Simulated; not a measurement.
# AlS (doublet): B2PLYP, RPA-PBE over a scan of the distance Al1–S2, 6-31G

Aim: run AlS (doublet) with these functionals over a scan of the distance Al1–S2, and hold them against the top wave-function level at the same points.

Method: 6-31G, all electrons in the functionals, frozen cores in the correlation of double hybrids and RPA; program: unnamed code, Gaussian basis.

To be run: B2PLYP, RPA-PBE, at 1.601 Å; 1.832 Å; 2.032 Å; 2.262 Å; 2.471 Å; 2.839 Å; 3.234 Å; 3.740 Å; 4.447 Å; 5.351 Å; 6.736 Å.

28 further runs of the same task are left out: 2 for a known fault of the program, 25 that didn't finish, 1 set aside as unsound or not needed.

## Step 1: The system

The geometry derives from a PBE0/def2-TZVP stationary point (not a proven minimum). One bond is set to the value named and the two fragments are kept rigid.

2 atoms, charge 0, spin multiplicity 2.

Atoms are counted from 1 here; the program's logs count them from 0.

Bond lengths: Al1–S2 2.032 Å.

No dispersion term is added.

The geometry shown and the zero of energy belong to the point 2.032 Å. The yardstick, FCI, and other wave-function levels (R restricted, U unrestricted, valence and pair active spaces) come from earlier runs.

## Step 2: B2PLYP, 1.601 Å

Contents of in.yaml:

```yaml
crystal:
  periodic: [false, false, false]
  atoms:
    - {symbol: Al, position_ang: [0.000000, 0.000000, 0.000000]}
    - {symbol: S, position_ang: [0.000000, 0.000000, 1.601000]}
basis:
  gaussian: {orbitals: 6-31G}
magnetization: {spin_polarized: true, initial_magnetization: 1}
hamiltonian: {xc: {name: B2PLYP}}
correlation: {electrons: outside_noble_gas}
```

Run with:

```console
> dft run in.yaml --threads 1 --pin off --events-out ev --progress --plain --max-ram 2393MiB
```

Output:

```text
Functional definition: B2PLYP
  name "B2PLYP"
  cite "Grimme, J. Chem. Phys. 124, 034108 (2006) doi:10.1063/1.2148954"
  cite "Becke, Phys. Rev. A 38, 3098 (1988) doi:10.1103/PhysRevA.38.3098"
  cite "Lee, Yang & Parr, Phys. Rev. B 37, 785 (1988) doi:10.1103/PhysRevB.37.785"
  parameter a = 0.53
  parameter c = 0.27
  exchange = (1 - a)*b88_x + a*exact_x
  correlation = (1 - c)*lyp_c + c*(mp2_os + mp2_ss)
283 factors; integrals over basis functions are off by at most 8.6e-5 eV
mean field evaluation 1: about -17414.2680 eV, gradient 1.6e1 eV
mean field evaluation 2: about -17414.2758 eV, gradient 1.6e1 eV
mean field evaluation 4: about -17416.5063 eV, gradient 8.4e-1 eV
mean field evaluation 8: about -17416.5342 eV, gradient 6.2e-2 eV
mean field evaluation 16: about -17416.5344 eV, gradient 1.7e-5 eV
mean field -17416.53440476 eV, -640.0458340240 hartree, gradient 1.8e-6 eV, S^2 0.755912; 0 other end points of the search recorded, 0 dependent functions left out
10 core orbitals not correlated: weight in the atoms' cores, before any rotation towards them, 0.999 or more for the frozen orbitals, at most 0.000 for the correlated occupied ones
reference -17416.53451602 eV, -640.0458381126 hartree; 5, 4 occupied and 11, 12 virtual orbitals, 283 factors
second order -2.66418193 eV of doubles, -0.00000000 eV of singles
Total energy: -17417.25384514 eV, -640.0722729702 hartree
```

It took 0.57 s on 1 thread of INTEL XEON PLATINUM 8581C at 2.10GHz, shared host.

From the report: ⟨S²⟩ of the determinant 0.756 (pure doublet: 0.75).

## Step 3: B2PLYP, 1.832 Å

in.yaml, as its differences from that of step 2:

```diff
@@ -4,3 +4,3 @@
     - {symbol: Al, position_ang: [0.000000, 0.000000, 0.000000]}
-    - {symbol: S, position_ang: [0.000000, 0.000000, 1.601000]}
+    - {symbol: S, position_ang: [0.000000, 0.000000, 1.832000]}
 basis:
```

Same command.

Output, shortened:

```text
Functional definition: B2PLYP
  name "B2PLYP"
  cite "Grimme, J. Chem. Phys. 124, 034108 (2006) doi:10.1063/1.2148954"
  cite "Becke, Phys. Rev. A 38, 3098 (1988) doi:10.1103/PhysRevA.38.3098"
  cite "Lee, Yang & Parr, Phys. Rev. B 37, 785 (1988) doi:10.1103/PhysRevB.37.785"
[...]
281 factors; integrals over basis functions are off by at most 1.0e-4 eV
[...]
mean field -17420.62783139 eV, -640.1962646779 hartree, gradient 4.4e-6 eV, S^2 0.757592; 3 other end points of the search recorded, 0 dependent functions left out
10 core orbitals not correlated: weight in the atoms' cores, before any rotation towards them, 1.000 or more for the frozen orbitals, at most 0.000 for the correlated occupied ones
reference -17420.62794276 eV, -640.1962687708 hartree; 5, 4 occupied and 11, 12 virtual orbitals, 281 factors
second order -2.94160415 eV of doubles, -0.00000000 eV of singles
Total energy: -17421.42217588 eV, -640.2254562996 hartree
```

Run time: 1 s. Hardware: 1 thread of INTEL XEON PLATINUM 8581C at 2.10GHz, shared host.

From the report: ⟨S²⟩ of the determinant 0.758 (pure doublet: 0.75).

## Step 4: B2PLYP, 2.032 Å

in.yaml, as its differences from that of step 3:

```diff
@@ -4,3 +4,3 @@
     - {symbol: Al, position_ang: [0.000000, 0.000000, 0.000000]}
-    - {symbol: S, position_ang: [0.000000, 0.000000, 1.832000]}
+    - {symbol: S, position_ang: [0.000000, 0.000000, 2.031600]}
 basis:
```

The command is unchanged.

Output, shortened:

```text
Functional definition: B2PLYP
  name "B2PLYP"
  cite "Grimme, J. Chem. Phys. 124, 034108 (2006) doi:10.1063/1.2148954"
  cite "Becke, Phys. Rev. A 38, 3098 (1988) doi:10.1103/PhysRevA.38.3098"
  cite "Lee, Yang & Parr, Phys. Rev. B 37, 785 (1988) doi:10.1103/PhysRevB.37.785"
[...]
279 factors; integrals over basis functions are off by at most 1.1e-4 eV
[...]
mean field -17421.63396643 eV, -640.2332394588 hartree, gradient 1.5e-6 eV, S^2 0.760197; 5 other end points of the search recorded, 0 dependent functions left out
10 core orbitals not correlated: weight in the atoms' cores, before any rotation towards them, 1.000 or more for the frozen orbitals, at most 0.000 for the correlated occupied ones
reference -17421.63407781 eV, -640.2332435520 hartree; 5, 4 occupied and 11, 12 virtual orbitals, 279 factors
second order -3.11868460 eV of doubles, -0.00000000 eV of singles
Total energy: -17422.47612266 eV, -640.2641881291 hartree
```

It took 1.3 s on 1 thread of INTEL XEON PLATINUM 8581C at 2.10GHz, shared host.

From the report: ⟨S²⟩ of the determinant 0.760 (pure doublet: 0.75).

## Step 5: B2PLYP, 2.262 Å

in.yaml, as its differences from that of step 4:

```diff
@@ -4,3 +4,3 @@
     - {symbol: Al, position_ang: [0.000000, 0.000000, 0.000000]}
-    - {symbol: S, position_ang: [0.000000, 0.000000, 2.031600]}
+    - {symbol: S, position_ang: [0.000000, 0.000000, 2.262000]}
 basis:
```

Launched as before.

Output, shortened:

```text
Functional definition: B2PLYP
  name "B2PLYP"
  cite "Grimme, J. Chem. Phys. 124, 034108 (2006) doi:10.1063/1.2148954"
  cite "Becke, Phys. Rev. A 38, 3098 (1988) doi:10.1103/PhysRevA.38.3098"
  cite "Lee, Yang & Parr, Phys. Rev. B 37, 785 (1988) doi:10.1103/PhysRevB.37.785"
[...]
278 factors; integrals over basis functions are off by at most 1.1e-4 eV
[...]
mean field -17421.63132521 eV, -640.2331423955 hartree, gradient 4.3e-6 eV, S^2 0.769672; 5 other end points of the search recorded, 0 dependent functions left out
10 core orbitals not correlated: weight in the atoms' cores, before any rotation towards them, 1.000 or more for the frozen orbitals, at most 0.000 for the correlated occupied ones
reference -17421.63143756 eV, -640.2331465243 hartree; 5, 4 occupied and 11, 12 virtual orbitals, 278 factors
second order -3.01846783 eV of doubles, -0.00000000 eV of singles
Total energy: -17422.44642387 eV, -640.2630967190 hartree
```

Run time: 2 s. Hardware: 1 thread of INTEL XEON PLATINUM 8581C at 2.10GHz, shared host.

From the report: ⟨S²⟩ of the determinant 0.770 (pure doublet: 0.75).

From 2.032 Å: +0.7 kcal/mol.

## Step 6: B2PLYP, 2.471 Å

in.yaml, as its differences from that of step 5:

```diff
@@ -4,3 +4,3 @@
     - {symbol: Al, position_ang: [0.000000, 0.000000, 0.000000]}
-    - {symbol: S, position_ang: [0.000000, 0.000000, 2.262000]}
+    - {symbol: S, position_ang: [0.000000, 0.000000, 2.471000]}
 basis:
```

The command is unchanged.

Output, shortened:

```text
Functional definition: B2PLYP
  name "B2PLYP"
  cite "Grimme, J. Chem. Phys. 124, 034108 (2006) doi:10.1063/1.2148954"
  cite "Becke, Phys. Rev. A 38, 3098 (1988) doi:10.1103/PhysRevA.38.3098"
  cite "Lee, Yang & Parr, Phys. Rev. B 37, 785 (1988) doi:10.1103/PhysRevB.37.785"
[...]
278 factors; integrals over basis functions are off by at most 1.1e-4 eV
[...]
mean field -17421.62661542 eV, -640.2329693142 hartree, gradient 1.7e-6 eV, S^2 0.753844; 9 other end points of the search recorded, 0 dependent functions left out
10 core orbitals not correlated: weight in the atoms' cores, before any rotation towards them, 1.000 or more for the frozen orbitals, at most 0.000 for the correlated occupied ones
reference -17421.62673202 eV, -640.2329735992 hartree; 5, 4 occupied and 11, 12 virtual orbitals, 278 factors
second order -2.18300067 eV of doubles, -0.00000000 eV of singles
Total energy: -17422.21614221 eV, -640.2546340238 hartree
```

Run time: 2 s. Hardware: 1 thread of INTEL XEON PLATINUM 8581C at 2.10GHz, shared host.

From the report: ⟨S²⟩ of the determinant 0.754 (pure doublet: 0.75).

From 2.032 Å: +6.0 kcal/mol.

## Step 7: B2PLYP, 2.839 Å

in.yaml, as its differences from that of step 6:

```diff
@@ -4,3 +4,3 @@
     - {symbol: Al, position_ang: [0.000000, 0.000000, 0.000000]}
-    - {symbol: S, position_ang: [0.000000, 0.000000, 2.471000]}
+    - {symbol: S, position_ang: [0.000000, 0.000000, 2.839000]}
 basis:
```

Launched as before.

Output, shortened:

```text
Functional definition: B2PLYP
  name "B2PLYP"
  cite "Grimme, J. Chem. Phys. 124, 034108 (2006) doi:10.1063/1.2148954"
  cite "Becke, Phys. Rev. A 38, 3098 (1988) doi:10.1103/PhysRevA.38.3098"
  cite "Lee, Yang & Parr, Phys. Rev. B 37, 785 (1988) doi:10.1103/PhysRevB.37.785"
[...]
278 factors; integrals over basis functions are off by at most 1.2e-4 eV
[...]
mean field -17421.18060525 eV, -640.2165787424 hartree, gradient 3.2e-6 eV, S^2 0.759620; 5 other end points of the search recorded, 0 dependent functions left out
10 core orbitals not correlated: weight in the atoms' cores, before any rotation towards them, 1.000 or more for the frozen orbitals, at most 0.000 for the correlated occupied ones
reference -17421.18072429 eV, -640.2165831174 hartree; 5, 4 occupied and 11, 12 virtual orbitals, 278 factors
second order -2.27690160 eV of doubles, -0.00000000 eV of singles
Total energy: -17421.79548773 eV, -640.2391752568 hartree
```

It took 1.7 s on 1 thread of INTEL XEON PLATINUM 8581C at 2.10GHz, shared host.

From the report: ⟨S²⟩ of the determinant 0.760 (pure doublet: 0.75).

From 2.032 Å: +15.7 kcal/mol.

## Step 8: B2PLYP, 3.234 Å

in.yaml, as its differences from that of step 7:

```diff
@@ -4,3 +4,3 @@
     - {symbol: Al, position_ang: [0.000000, 0.000000, 0.000000]}
-    - {symbol: S, position_ang: [0.000000, 0.000000, 2.839000]}
+    - {symbol: S, position_ang: [0.000000, 0.000000, 3.234000]}
 basis:
```

The command is unchanged.

Output, shortened:

```text
Functional definition: B2PLYP
  name "B2PLYP"
  cite "Grimme, J. Chem. Phys. 124, 034108 (2006) doi:10.1063/1.2148954"
  cite "Becke, Phys. Rev. A 38, 3098 (1988) doi:10.1103/PhysRevA.38.3098"
  cite "Lee, Yang & Parr, Phys. Rev. B 37, 785 (1988) doi:10.1103/PhysRevB.37.785"
[...]
278 factors; integrals over basis functions are off by at most 1.3e-4 eV
[...]
mean field -17420.51434213 eV, -640.1920940244 hartree, gradient 2.4e-6 eV, S^2 0.795141; 9 other end points of the search recorded, 0 dependent functions left out
10 core orbitals not correlated: weight in the atoms' cores, before any rotation towards them, 1.000 or more for the frozen orbitals, at most 0.000 for the correlated occupied ones
reference -17420.51446405 eV, -640.1920985052 hartree; 5, 4 occupied and 11, 12 virtual orbitals, 278 factors
second order -2.32433249 eV of doubles, -0.00000000 eV of singles
Total energy: -17421.14203383 eV, -640.2151612690 hartree
```

Wall time 1.8 s (1 thread of INTEL XEON PLATINUM 8581C at 2.10GHz, shared host).

From the report: ⟨S²⟩ of the determinant 0.795 (pure doublet: 0.75).

From 2.032 Å: +30.8 kcal/mol.

## Step 9: B2PLYP, 3.740 Å

in.yaml, as its differences from that of step 8:

```diff
@@ -4,3 +4,3 @@
     - {symbol: Al, position_ang: [0.000000, 0.000000, 0.000000]}
-    - {symbol: S, position_ang: [0.000000, 0.000000, 3.234000]}
+    - {symbol: S, position_ang: [0.000000, 0.000000, 3.740000]}
 basis:
```

Launched as before.

Output, shortened:

```text
Functional definition: B2PLYP
  name "B2PLYP"
  cite "Grimme, J. Chem. Phys. 124, 034108 (2006) doi:10.1063/1.2148954"
  cite "Becke, Phys. Rev. A 38, 3098 (1988) doi:10.1103/PhysRevA.38.3098"
  cite "Lee, Yang & Parr, Phys. Rev. B 37, 785 (1988) doi:10.1103/PhysRevB.37.785"
[...]
278 factors; integrals over basis functions are off by at most 1.4e-4 eV
[...]
mean field -17419.82519327 eV, -640.1667682712 hartree, gradient 2.2e-6 eV, S^2 1.107030; 10 other end points of the search recorded, 0 dependent functions left out
10 core orbitals not correlated: weight in the atoms' cores, before any rotation towards them, 1.000 or more for the frozen orbitals, at most 0.000 for the correlated occupied ones
reference -17419.82532033 eV, -640.1667729405 hartree; 5, 4 occupied and 11, 12 virtual orbitals, 278 factors
second order -1.93366548 eV of doubles, -0.00000000 eV of singles
Total energy: -17420.34741001 eV, -640.1859593824 hartree
```

It took 3.6 s on 1 thread of INTEL XEON PLATINUM 8581C at 2.10GHz, shared host.

From the report: ⟨S²⟩ of the determinant 1.107 (pure doublet: 0.75).

From 2.032 Å: +49.1 kcal/mol.

## Step 10: B2PLYP, 4.447 Å

in.yaml, as its differences from that of step 9:

```diff
@@ -4,3 +4,3 @@
     - {symbol: Al, position_ang: [0.000000, 0.000000, 0.000000]}
-    - {symbol: S, position_ang: [0.000000, 0.000000, 3.740000]}
+    - {symbol: S, position_ang: [0.000000, 0.000000, 4.447000]}
 basis:
```

The command is unchanged.

Output, shortened:

```text
Functional definition: B2PLYP
  name "B2PLYP"
  cite "Grimme, J. Chem. Phys. 124, 034108 (2006) doi:10.1063/1.2148954"
  cite "Becke, Phys. Rev. A 38, 3098 (1988) doi:10.1103/PhysRevA.38.3098"
  cite "Lee, Yang & Parr, Phys. Rev. B 37, 785 (1988) doi:10.1103/PhysRevB.37.785"
[...]
278 factors; integrals over basis functions are off by at most 2.3e-4 eV
[...]
mean field -17419.34075608 eV, -640.1489655328 hartree, gradient 9.4e-6 eV, S^2 1.454184; 13 other end points of the search recorded, 0 dependent functions left out
10 core orbitals not correlated: weight in the atoms' cores, before any rotation towards them, 1.000 or more for the frozen orbitals, at most 0.000 for the correlated occupied ones
reference -17419.34089275 eV, -640.1489705553 hartree; 5, 4 occupied and 11, 12 virtual orbitals, 278 factors
second order -1.56677074 eV of doubles, -0.00000000 eV of singles
Total energy: -17419.76392085 eV, -640.1645165513 hartree
```

Run time: 2.9 s. Hardware: 1 thread of INTEL XEON PLATINUM 8581C at 2.10GHz, shared host.

From the report: ⟨S²⟩ of the determinant 1.454 (pure doublet: 0.75). The determinant is far from a pure spin state, so its energy mixes those of several spin states (harmless only where they are near-degenerate, as at dissociation).

From 2.032 Å: +62.5 kcal/mol.

## Step 11: B2PLYP, 5.351 Å

in.yaml, as its differences from that of step 10:

```diff
@@ -4,3 +4,3 @@
     - {symbol: Al, position_ang: [0.000000, 0.000000, 0.000000]}
-    - {symbol: S, position_ang: [0.000000, 0.000000, 4.447000]}
+    - {symbol: S, position_ang: [0.000000, 0.000000, 5.351000]}
 basis:
```

The command is unchanged.

Output, shortened:

```text
Functional definition: B2PLYP
  name "B2PLYP"
  cite "Grimme, J. Chem. Phys. 124, 034108 (2006) doi:10.1063/1.2148954"
  cite "Becke, Phys. Rev. A 38, 3098 (1988) doi:10.1103/PhysRevA.38.3098"
  cite "Lee, Yang & Parr, Phys. Rev. B 37, 785 (1988) doi:10.1103/PhysRevB.37.785"
[...]
278 factors; integrals over basis functions are off by at most 4.1e-4 eV
[...]
mean field -17419.10547865 eV, -640.1403192467 hartree, gradient 2.0e-6 eV, S^2 1.650864; 12 other end points of the search recorded, 0 dependent functions left out
10 core orbitals not correlated: weight in the atoms' cores, before any rotation towards them, 1.000 or more for the frozen orbitals, at most 0.000 for the correlated occupied ones
reference -17419.10562476 eV, -640.1403246161 hartree; 5, 4 occupied and 11, 12 virtual orbitals, 278 factors
second order -1.34517873 eV of doubles, -0.00000000 eV of singles
Total energy: -17419.46882302 eV, -640.1536719059 hartree
```

Wall time 3.2 s (1 thread of INTEL XEON PLATINUM 8581C at 2.10GHz, shared host).

From the report: ⟨S²⟩ of the determinant 1.651 (pure doublet: 0.75). The determinant is far from a pure spin state, so its energy mixes those of several spin states (harmless only where they are near-degenerate, as at dissociation).

From 2.032 Å: +69.3 kcal/mol.

## Step 12: B2PLYP, 6.736 Å

in.yaml, as its differences from that of step 11:

```diff
@@ -4,3 +4,3 @@
     - {symbol: Al, position_ang: [0.000000, 0.000000, 0.000000]}
-    - {symbol: S, position_ang: [0.000000, 0.000000, 5.351000]}
+    - {symbol: S, position_ang: [0.000000, 0.000000, 6.736000]}
 basis:
```

Launched as before.

Output, shortened:

```text
Functional definition: B2PLYP
  name "B2PLYP"
  cite "Grimme, J. Chem. Phys. 124, 034108 (2006) doi:10.1063/1.2148954"
  cite "Becke, Phys. Rev. A 38, 3098 (1988) doi:10.1103/PhysRevA.38.3098"
  cite "Lee, Yang & Parr, Phys. Rev. B 37, 785 (1988) doi:10.1103/PhysRevB.37.785"
[...]
278 factors; integrals over basis functions are off by at most 2.1e-4 eV
[...]
mean field -17419.03227614 eV, -640.1376291040 hartree, gradient 1.4e-9 eV, S^2 1.744875; 11 other end points of the search recorded, 0 dependent functions left out
10 core orbitals not correlated: weight in the atoms' cores, before any rotation towards them, 1.000 or more for the frozen orbitals, at most 0.000 for the correlated occupied ones
reference -17419.03243455 eV, -640.1376349253 hartree; 5, 4 occupied and 11, 12 virtual orbitals, 278 factors
second order -1.20642007 eV of doubles, -0.00000000 eV of singles
Total energy: -17419.35816797 eV, -640.1496054077 hartree
```

Run time: 7 s. Hardware: 1 thread of INTEL XEON PLATINUM 8581C at 2.10GHz, shared host.

From the report: ⟨S²⟩ of the determinant 1.745 (pure doublet: 0.75). The determinant is far from a pure spin state, so its energy mixes those of several spin states (harmless only where they are near-degenerate, as at dissociation).

From 2.032 Å: +71.9 kcal/mol.

## Step 13: RPA-PBE, 1.601 Å

Contents of in.yaml:

```yaml
crystal:
  periodic: [false, false, false]
  atoms:
    - {symbol: Al, position_ang: [0.000000, 0.000000, 0.000000]}
    - {symbol: S, position_ang: [0.000000, 0.000000, 1.601000]}
basis:
  gaussian: {orbitals: 6-31G}
magnetization: {spin_polarized: true, initial_magnetization: 1}
hamiltonian: {xc: {name: PBE}}
correlation: {method: rpa, electrons: outside_noble_gas}
```

Same command.

Output, shortened:

```text
Functional definition: PBE
  name "PBE"
  cite "Perdew, Burke & Ernzerhof, Phys. Rev. Lett. 77, 3865 (1996) doi:10.1103/PhysRevLett.77.3865"
  parent pbe
[...]
283 factors; integrals over basis functions are off by at most 8.6e-5 eV
[...]
mean field -17416.86062190 eV, -640.0578222826 hartree, gradient 2.5e-6 eV, S^2 0.753502; 0 other end points of the search recorded, 0 dependent functions left out
10 core orbitals not correlated: weight in the atoms' cores, before any rotation towards them, 0.999 or more for the frozen orbitals, at most 0.001 for the correlated occupied ones
reference -17392.95090989 eV, -639.1791565729 hartree; 5, 4 occupied and 11, 12 virtual orbitals, 283 factors
Total energy: -17396.57067530 eV, -639.3121804980 hartree
```

It took 0.66 s on 1 thread of INTEL XEON PLATINUM 8581C at 2.10GHz, shared host.

From the report: ⟨S²⟩ of the determinant 0.754 (pure doublet: 0.75).

## Step 14: RPA-PBE, 1.832 Å

in.yaml, as its differences from that of step 13:

```diff
@@ -4,3 +4,3 @@
     - {symbol: Al, position_ang: [0.000000, 0.000000, 0.000000]}
-    - {symbol: S, position_ang: [0.000000, 0.000000, 1.601000]}
+    - {symbol: S, position_ang: [0.000000, 0.000000, 1.832000]}
 basis:
```

Same command.

Output, shortened:

```text
Functional definition: PBE
  name "PBE"
  cite "Perdew, Burke & Ernzerhof, Phys. Rev. Lett. 77, 3865 (1996) doi:10.1103/PhysRevLett.77.3865"
  parent pbe
[...]
281 factors; integrals over basis functions are off by at most 1.0e-4 eV
[...]
mean field -17420.98985486 eV, -640.2095687950 hartree, gradient 8.7e-8 eV, S^2 0.754551; 3 other end points of the search recorded, 0 dependent functions left out
10 core orbitals not correlated: weight in the atoms' cores, before any rotation towards them, 1.000 or more for the frozen orbitals, at most 0.000 for the correlated occupied ones
reference -17397.06154089 eV, -639.3302194759 hartree; 5, 4 occupied and 11, 12 virtual orbitals, 281 factors
Total energy: -17400.93961122 eV, -639.4727359320 hartree
```

Run time: 1.1 s. Hardware: 1 thread of INTEL XEON PLATINUM 8581C at 2.10GHz, shared host.

From the report: ⟨S²⟩ of the determinant 0.755 (pure doublet: 0.75).

## Step 15: RPA-PBE, 2.032 Å

in.yaml, as its differences from that of step 14:

```diff
@@ -4,3 +4,3 @@
     - {symbol: Al, position_ang: [0.000000, 0.000000, 0.000000]}
-    - {symbol: S, position_ang: [0.000000, 0.000000, 1.832000]}
+    - {symbol: S, position_ang: [0.000000, 0.000000, 2.031600]}
 basis:
```

The command is unchanged.

Output, shortened:

```text
Functional definition: PBE
  name "PBE"
  cite "Perdew, Burke & Ernzerhof, Phys. Rev. Lett. 77, 3865 (1996) doi:10.1103/PhysRevLett.77.3865"
  parent pbe
[...]
279 factors; integrals over basis functions are off by at most 1.1e-4 eV
[...]
mean field -17422.03491546 eV, -640.2479740639 hartree, gradient 4.2e-7 eV, S^2 0.754929; 6 other end points of the search recorded, 0 dependent functions left out
10 core orbitals not correlated: weight in the atoms' cores, before any rotation towards them, 1.000 or more for the frozen orbitals, at most 0.000 for the correlated occupied ones
reference -17398.02411565 eV, -639.3655934460 hartree; 5, 4 occupied and 11, 12 virtual orbitals, 279 factors
Total energy: -17402.14513486 eV, -639.5170381084 hartree
```

It took 1.3 s on 1 thread of INTEL XEON PLATINUM 8581C at 2.10GHz, shared host.

From the report: ⟨S²⟩ of the determinant 0.755 (pure doublet: 0.75).

[end of part 1 of 2]

Hardware used for the timed runs behind this: one thread of Intel Xeon Platinum 8581C. The machines were shared with other jobs. The program was a development build.
